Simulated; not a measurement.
**1T (CdI2-type) PtSe₂, lattice parameter a**

Reference value: 3.727 Å (measured, temperature not stated, no zero-point or thermal correction; as tabulated in Björkman (2014), arXiv:1406.2436).

Q: Put these levels in order of the lattice parameter a that they give for 1T (CdI2-type) PtSe₂, smallest first: PBE, PBE-D3(BJ), PBE0.

A: PBE0 (3.692 Å), PBE (3.752 Å), PBE-D3(BJ) (3.772 Å)

Differences against the reference: PBE +0.67 %, PBE-D3(BJ) +1.21 %, PBE0 -0.94 %.

The reference isn't brought to a static lattice, while the calculations are for one, so the differences are not the levels' errors alone.  Density-functional levels without +SOC have no spin–orbit coupling. PBE, PBE0: the relaxed layers lie far apart (c = 6.47 Å and 6.61 Å, against 4.82 Å with PBE-D3(BJ)), where the minimum is shallow. PBE, PBE0: the cell comes from a level without a dispersion term, which matters for the spacing of layers, chains or molecules. Cutoffs and k meshes differ between the levels. The program's density-functional and Hartree–Fock values are scalar-relativistic unless marked +SOC, with PAW data made under PBE.

Differences are worked out from the printed values.
